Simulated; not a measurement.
# AlBH (quartet): correlated methods under varied settings at distance B1–Al2 = 5.285 Å, part 2 of 2

Gaussian basis; the settings change from run to run. Earlier steps stand in the parts before.

**10. CCSDT(Q)/B on UHF/6-31G**

The input, in.yaml:

```yaml
crystal:
  periodic: [false, false, false]
  atoms:
    - {symbol: B, position_ang: [0.000000, 0.000000, 4.049000]}
    - {symbol: Al, position_ang: [0.000000, 0.000000, -1.236000]}
    - {symbol: H, position_ang: [0.000000, 0.000000, -2.813000]}
basis:
  gaussian: {orbitals: 6-31G}
magnetization: {spin_polarized: true, initial_magnetization: 3}
correlation: {method: ccsdt_q_b, electrons: outside_noble_gas}
output: {forces: true}
```

Command:

```sh
$ dft run in.yaml --threads 1 --pin off --events-out ev --progress --plain --max-ram 2393MiB
```

The program printed:

```text
Functional definition: HF
  name "HF"
  cite "Fock, Z. Phys. 61, 126 (1930) doi:10.1007/BF01340294"
  parent pbe
  exchange = exact_x
  correlation = 0
487 factors; integrals over basis functions are off by at most 7.5e-8 eV
mean field evaluation 1: about -7256.8628 eV, gradient 8.3e0 eV
mean field evaluation 2: about -7256.8741 eV, gradient 8.3e0 eV
mean field evaluation 4: about -7258.3161 eV, gradient 9.4e0 eV
mean field evaluation 8: about -7260.0527 eV, gradient 4.2e-1 eV
mean field evaluation 16: about -7262.8315 eV, gradient 9.9e-2 eV
mean field evaluation 32: about -7262.8448 eV, gradient 2.2e-2 eV
mean field evaluation 64: about -7260.0460 eV, gradient 8.9e-4 eV
mean field evaluation 96: about -7262.5855 eV, gradient 3.1e0 eV
mean field evaluation 128: about -7262.8352 eV, gradient 7.7e-4 eV
mean field evaluation 160: about -7262.8449 eV, gradient 3.9e-2 eV
mean field evaluation 192: about -7262.8318 eV, gradient 6.6e-4 eV
mean field evaluation 224: about -7259.9081 eV, gradient 7.9e-1 eV
mean field evaluation 256: about -7262.8318 eV, gradient 2.0e-6 eV
mean field evaluation 288: about -7262.8261 eV, gradient 1.6e-1 eV
mean field evaluation 320: about -7261.8301 eV, gradient 6.0e-2 eV
mean field evaluation 352: about -7259.8693 eV, gradient 1.2e0 eV
mean field evaluation 384: about -7259.9202 eV, gradient 5.8e-4 eV
mean field evaluation 416: about -7259.9277 eV, gradient 8.7e-3 eV
mean field evaluation 448: about -7259.9158 eV, gradient 6.3e-2 eV
mean field evaluation 480: about -7262.8364 eV, gradient 1.9e-1 eV
mean field evaluation 512: about -7262.8446 eV, gradient 3.5e-4 eV
mean field evaluation 544: about -7262.8318 eV, gradient 1.2e-2 eV
mean field evaluation 576: about -7261.8247 eV, gradient 8.8e-2 eV
mean field evaluation 608: about -7259.9178 eV, gradient 2.3e-1 eV
mean field evaluation 640: about -7259.9072 eV, gradient 7.3e-1 eV
mean field evaluation 672: about -7259.7418 eV, gradient 3.1e0 eV
mean field evaluation 704: about -7259.9202 eV, gradient 8.1e-4 eV
mean field evaluation 736: about -7259.8189 eV, gradient 7.9e-1 eV
mean field evaluation 768: about -7262.8478 eV, gradient 1.3e-1 eV
mean field evaluation 800: about -7262.8534 eV, gradient 8.2e-2 eV
mean field evaluation 832: about -7261.8295 eV, gradient 2.6e-2 eV
mean field evaluation 864: about -7259.9278 eV, gradient 2.2e-1 eV
mean field evaluation 896: about -7259.9275 eV, gradient 2.5e-1 eV
mean field evaluation 928: about -7259.8474 eV, gradient 1.3e0 eV
mean field evaluation 960: about -7259.8922 eV, gradient 6.9e-4 eV
mean field evaluation 992: about -7261.7835 eV, gradient 4.1e-1 eV
mean field evaluation 1024: about -7257.6707 eV, gradient 6.0e0 eV
mean field evaluation 1056: about -7262.8446 eV, gradient 4.2e-3 eV
mean field evaluation 1088: about -7258.8122 eV, gradient 5.1e0 eV
mean field evaluation 1120: about -7258.3422 eV, gradient 2.2e-1 eV
mean field evaluation 1152: about -7257.5223 eV, gradient 3.3e-1 eV
mean field evaluation 1184: about -7262.8267 eV, gradient 6.9e-4 eV
mean field evaluation 1216: about -7261.7963 eV, gradient 6.6e-2 eV
mean field evaluation 1248: about -7259.8711 eV, gradient 1.2e0 eV
mean field evaluation 1280: about -7259.6892 eV, gradient 2.8e0 eV
mean field evaluation 1312: about -7259.9202 eV, gradient 4.0e-4 eV
mean field evaluation 1344: about -7259.9204 eV, gradient 4.1e-3 eV
mean field evaluation 1376: about -7259.9145 eV, gradient 9.6e-2 eV
mean field -7262.84462325 eV, -266.9046169714 hartree, gradient 7.7e-10 eV, S^2 3.753509; 30 other end points of the search recorded, 0 dependent functions left out
determinant -7262.84462325 eV, -266.9046169714 hartree, with singles and doubles -7264.73885778 eV, -266.9742288066 hartree
determinant -7262.83177067 eV, -266.9041446479 hartree, with singles and doubles -7264.72574102 eV, -266.9737467744 hartree
determinant -7262.82674453 eV, -266.9039599407 hartree, with singles and doubles -7264.72046073 eV, -266.9735527275 hartree
determinant -7261.82953690 eV, -266.8673132361 hartree, with singles and doubles -7263.20762250 eV, -266.9179569481 hartree
determinant -7261.79492454 eV, -266.8660412554 hartree, with singles and doubles -7263.17879917 eV, -266.9168977102 hartree
determinant -7260.04602725 eV, -266.8017704653 hartree, with singles and doubles -7263.64639037 eV, -266.9340813698 hartree
determinant -7259.93990453 eV, -266.7978705276 hartree, with singles and doubles -7263.56601769 eV, -266.9311277281 hartree
determinant -7259.93507857 eV, -266.7976931765 hartree, with singles and doubles -7261.29344797 eV, -266.8476123316 hartree
determinant -7259.92968735 eV, -266.7974950531 hartree, with singles and doubles -7261.28208475 eV, -266.8471947409 hartree
determinant -7259.92771443 eV, -266.7974225497 hartree, with singles and doubles -7261.27989524 eV, -266.8471142778 hartree
determinant -7259.92302838 eV, -266.7972503405 hartree, with singles and doubles -7261.27522342 eV, -266.8469425914 hartree
determinant -7259.92040188 eV, -266.7971538183 hartree, with singles and doubles -7261.26949609 eV, -266.8467321161 hartree
determinant -7259.92023388 eV, -266.7971476444 hartree, with singles and doubles -7261.26836991 eV, -266.8466907297 hartree
determinant -7259.89216440 eV, -266.7961161099 hartree, with singles and doubles -7261.64785187 eV, -266.8606364344 hartree
determinant -7259.83922548 eV, -266.7941706408 hartree, with singles and doubles -7263.52318974 eV, -266.9295538302 hartree
determinant -7259.83718623 eV, -266.7940956996 hartree, with singles and doubles -7261.55212871 eV, -266.8571186733 hartree
determinant -7262.84462325 eV, -266.9046169714 hartree, with singles and doubles -7264.74069042 eV, -266.9742961549 hartree
determinant -7262.83177067 eV, -266.9041446479 hartree, with singles and doubles -7264.72772834 eV, -266.9738198073 hartree
determinant -7262.82674453 eV, -266.9039599407 hartree, with singles and doubles -7264.72256440 eV, -266.9736300358 hartree
6 core orbitals not correlated: weight in the atoms' cores, before any rotation towards them, 1.000 or more for the frozen orbitals, at most 0.000 for the correlated occupied ones
reference -7262.84462325 eV, -266.9046169714 hartree; 5, 2 occupied and 13, 16 virtual orbitals, 487 factors
second order -1.09839034 eV of doubles, -0.00000000 eV of singles
cycle   1  -1.52885191 eV  change   -4.3e-1 eV  update   7.5e-2
cycle   2  -1.90359974 eV  change   -3.7e-1 eV  update   4.0e-2
cycle   3  -1.91611041 eV  change   -1.3e-2 eV  update   8.4e-3
cycle   4  -1.92734512 eV  change   -1.1e-2 eV  update   3.7e-3
cycle   5  -1.92167756 eV  change    5.7e-3 eV  update   1.2e-3
cycle   6  -1.92227202 eV  change   -5.9e-4 eV  update   3.6e-4
cycle   7  -1.92309563 eV  change   -8.2e-4 eV  update   1.5e-4
cycle   8  -1.92301174 eV  change    8.4e-5 eV  update   7.7e-5
cycle   9  -1.92288978 eV  change    1.2e-4 eV  update   4.7e-5
cycle  10  -1.92295152 eV  change   -6.2e-5 eV  update   3.3e-5
cycle  11  -1.92294645 eV  change    5.1e-6 eV  update   2.2e-5
cycle  12  -1.92295390 eV  change   -7.5e-6 eV  update   1.4e-5
cycle  13  -1.92294831 eV  change    5.6e-6 eV  update   9.5e-6
cycle  14  -1.92294558 eV  change    2.7e-6 eV  update   7.7e-6
cycle  15  -1.92294715 eV  change   -1.6e-6 eV  update   8.4e-6
cycle  16  -1.92294794 eV  change   -8.0e-7 eV  update   1.6e-5
cycle  17  -1.92294805 eV  change   -1.1e-7 eV  update   4.0e-5
cycle  18  -1.92294780 eV  change    2.5e-7 eV  update   6.5e-5
cycle  19  -1.92294741 eV  change    3.9e-7 eV  update   3.9e-5
cycle  20  -1.92294681 eV  change    6.0e-7 eV  update   2.0e-5
cycle  21  -1.92294688 eV  change   -6.4e-8 eV  update   1.1e-5
cycle  22  -1.92294728 eV  change   -4.0e-7 eV  update   4.3e-6
cycle  23  -1.92294741 eV  change   -1.3e-7 eV  update   3.0e-6
cycle  24  -1.92294752 eV  change   -1.1e-7 eV  update   2.6e-6
cycle  25  -1.92294745 eV  change    6.5e-8 eV  update   3.1e-6
cycle  26  -1.92294741 eV  change    4.3e-8 eV  update   1.0e-6
cycle  27  -1.92294749 eV  change   -7.5e-8 eV  update   5.4e-7
cycle  28  -1.92294745 eV  change    3.4e-8 eV  update   6.5e-7
cycle  29  -1.92294744 eV  change    1.4e-8 eV  update   1.7e-7
cycle  30  -1.92294742 eV  change    1.6e-8 eV  update   2.3e-7
cycle  31  -1.92294744 eV  change   -1.5e-8 eV  update   1.7e-7
cycle  32  -1.92294742 eV  change    1.6e-8 eV  update   1.1e-7
cycle  33  -1.92294741 eV  change    1.4e-8 eV  update   1.3e-7
cycle  34  -1.92294742 eV  change   -7.9e-9 eV  update   4.8e-8
cycle  35  -1.92294742 eV  change   -7.8e-9 eV  update   5.1e-8
cycle  36  -1.92294743 eV  change   -9.3e-9 eV  update   3.3e-8
cycle  37  -1.92294744 eV  change   -6.5e-9 eV  update   9.9e-8
cycle  38  -1.92294744 eV  change    2.7e-9 eV  update   2.9e-8
cycle  39  -1.92294744 eV  change    1.7e-9 eV  update   4.2e-8
cycle  40  -1.92294744 eV  change   -4.7e-9 eV  update   3.7e-8
cycle  41  -1.92294744 eV  change    4.2e-9 eV  update   4.3e-8
cycle  42  -1.92294743 eV  change    2.0e-9 eV  update   2.3e-8
cycle  43  -1.92294744 eV  change   -1.9e-9 eV  update   2.0e-8
cycle  44  -1.92294743 eV  change    2.5e-9 eV  update   2.5e-8
cycle   1  -1.92294735 eV  update   2.8e-8
cycle   2  -1.92294730 eV  change    5.1e-8 eV  update   1.9e-8
cycle   3  -1.92294729 eV  change    1.4e-8 eV  update   3.6e-8
cycle   4  -1.92294729 eV  change    2.7e-9 eV  update   6.9e-8
cycle   5  -1.92294729 eV  change    1.3e-9 eV  update   8.0e-8
cycle   6  -1.92294729 eV  change  -5.7e-10 eV  update   4.0e-8
cycle   7  -1.92294729 eV  change   -1.1e-9 eV  update   1.4e-8
cycle   8  -1.92294729 eV  change  -4.3e-10 eV  update   2.0e-8
cycle   9  -1.92294729 eV  change  -2.1e-11 eV  update   2.2e-8
cycle  10  -1.92294729 eV  change   7.7e-11 eV  update   1.4e-8
cycle  11  -1.92294729 eV  change   2.0e-12 eV  update   6.7e-9
perturbative correction -0.00006701 eV, -0.0000024627 hartree
the calculation of the forces begins
Total energy: -7264.76763755 eV, -266.9752864435 hartree
Atom 0 at     0.000000     0.000000     4.049000 Å, force     0.000000    -0.000000    -0.017435 eV/Å
Atom 1 at     0.000000     0.000000    -1.236000 Å, force    -0.000000     0.000000     0.872887 eV/Å
Atom 2 at     0.000000     0.000000    -2.813000 Å, force     0.000000    -0.000000    -0.855452 eV/Å
Dipole moment:    -0.000000    -0.000000     0.174663 e Å
```

Run time: 29 s. Hardware: 1 thread of Arm Neoverse N1, shared host.

From the report: ⟨S²⟩ of the determinant 3.754 (pure quartet: 3.75); correlation -1.9230 eV; T1 0.015; largest double amplitude 0.15.

**11. All runs side by side**

Where basis and cores are those of an earlier FCI/6-31G run (-7264.7672 eV), and the state is the same kind, the miss against it is given. † marks a result that the program doubts.

```tsv
level	correlated	functions	energy (eV)	from FCI (meV)	time
CISD/aug-cc-pVDZ	valence	59	-7266.7094		18 s
BCCD/6-31G* (on PBE0 orbitals)	outside noble gas	36	-7265.7311		6.5 s
NEVPT4(SD)(5,6)/6-31G (mean of several states)	outside noble gas	24	-7264.5592		3.1 s
BCCD/6-31G (on PBE0 orbitals)	all	24	-7264.8490		8.5 s
BCCD on UHF/6-31G*	outside noble gas	36	-7265.7886		2.9 s
CCSD(T) on ROHF/cc-pVDZ (relativity set)	outside noble gas	37	-7277.7287		10 s
CCSDT/6-31G (on B3LYP orbitals)	outside noble gas	24	-7264.7136	53.6	12 s
NEVPT2(3,10)/def2-SVP †	outside noble gas	37	-7262.7363		35 s
CCSDT(Q)/B on UHF/6-31G	outside noble gas	24	-7264.7676	-0.4	29 s
```

**12. Outcome**

The summary covers parts 1 to 2.

| quantity | value |
| --- | --- |
| runs | 9 |
| quickest | BCCD on UHF/6-31G*, 2.9 s |
| slowest | NEVPT2(3,10)/def2-SVP †, 35 s |

Total energies in different bases, with other cores or another treatment of relativity can't be set against each other. NEVPT2(3,10)/def2-SVP † took 12 times as long as BCCD on UHF/6-31G*; the jobs differ in more than the method. Among the correlated runs with a miss given, it spans -0 to +54 meV. Cores frozen from Kohn-Sham orbitals shift the total energy.
